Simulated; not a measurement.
According to DFT-PBE with PAW potentials, FeAs2 in the orthorhombic phase (Pnnm; Fe on 2a, As on 4g) relaxes to a = 5.303 Å, b = 5.989 Å, c = 2.887 Å. Fe has 6 nearest neighbours from 2.36 Å (octahedral). Against the elements it lies at -0.26 eV/atom, with no fitted shifts.

It is gapped at this level: 0.27 eV (indirect). The electron mass is 0.86, 1.6, 5.0 mₑ (principal values). The magnetic state found is non-magnetic (starting moments vanished).

The bulk modulus is 139 GPa.

Measured, for comparison: gap (eV) 0.22 [transport: resistivity; temperature not stated; as given in A. Pishtshev, P. Rubin, Physical review. B. (2016), arXiv:1603.02958] against 0.27 (no spin–orbit coupling). The calculation is for a static lattice.

The workflow started from an entry of the Crystallography Open Database (COD). Its standing as an ambient phase is unchecked. Symmetry was held in the PBE relaxation; its stability against distortions is not shown here. The workflow began spin-polarised and lost its moments. The references are the lowest solids computed at this level, not always the standard phases. Spin–orbit coupling is left out wherever it is not named.

Potentials: the later of the program's two PAW sets.
